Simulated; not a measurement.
Chalcopyrite ZnSiP₂, treated with rVV10 (plane waves, PAW).

Settings: plane-wave cutoff 500 eV, 8×8×8 k mesh, gaussian smearing 0.02 eV, scalar-relativistic PAW data made under PBE.

Computed at the level's own relaxed cell.

Task: Give the computed volume per atom, equilibrium lattice constant a, c axis length and band gap.

Result: 
- volume per atom: 19.53 Å³/atom
- equilibrium lattice constant a: 5.435 Å
- c axis length: 10.580 Å
- band gap: 1.40 eV (on the SCF k mesh)

Measured, for comparison: band gap 2.1 eV (temperature not stated, no zero-point or thermal correction, single crystal, optical, our sources range from 2.07 to 2.30; as tabulated in Martinez et al. (2015), arXiv:1506.05371); lattice constant a 5.399 Å, lattice parameter c 10.450 Å (293 K, no zero-point or thermal correction; as tabulated in Martinez et al. (2015), arXiv:1506.05371). Computed (rounded) less measured: band gap -0.70 eV (-0.67 eV to -0.90 eV over the range), lattice constant a +0.7 %, lattice parameter c +1.2 %.

Computing time: very roughly 3 core-minutes.
